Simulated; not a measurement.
A calculation on 1T (CdI2-type) TiSe₂ (undistorted form, which takes a superstructure on cooling) returned lattice constant a 3.438 Å, lattice parameter c 5.808 Å, equilibrium volume per atom 19.81 Å³/atom, formation enthalpy -1.162 eV/atom.

For reference: lattice constant a 3.536 Å (measured, temperature not stated, no zero-point or thermal correction; as tabulated in Björkman (2014), arXiv:1406.2436); lattice parameter c 5.996 Å (measured, temperature not stated, zero-point anharmonic expansion removed (computed with revB86b-DF2); no thermal correction; as tabulated in Björkman (2014), arXiv:1406.2436).

Q: Which level of theory produced these numbers?
(A) PBE
(B) PBE-D4
(C) HSE06
(D) LDA

A: D, LDA

The others give: PBE-D4 3.500 Å, 5.949 Å, 21.04 Å³/atom, -1.151 eV/atom; HSE06 3.547 Å, 6.676 Å, 24.24 Å³/atom, -1.292 eV/atom; PBE 3.539 Å, 6.728 Å, 24.37 Å³/atom, -1.126 eV/atom.

Unless a cell is named, each level is at its own relaxed cell (HSE06 24.24, LDA 19.81, PBE 24.33, PBE-D4 21.04 Å³/atom).

Caveats: LDA has no dispersion term either, though it tends to give short spacings of layers, chains or molecules (LDA); exact exchange on metals is sensitive to the k mesh and can open a false gap (HSE06); for a layered or molecular solid the relaxed cell lies over 5 % above the published volume, where the minimum can be shallow (PBE); the cell comes from a level without a dispersion term, which matters for the spacing of layers, chains or molecules (HSE06, PBE); the run warned that the count of filled bands differs between k points (HSE06). The program's density-functional and Hartree–Fock values are scalar-relativistic unless marked +SOC, with PAW data made under PBE.
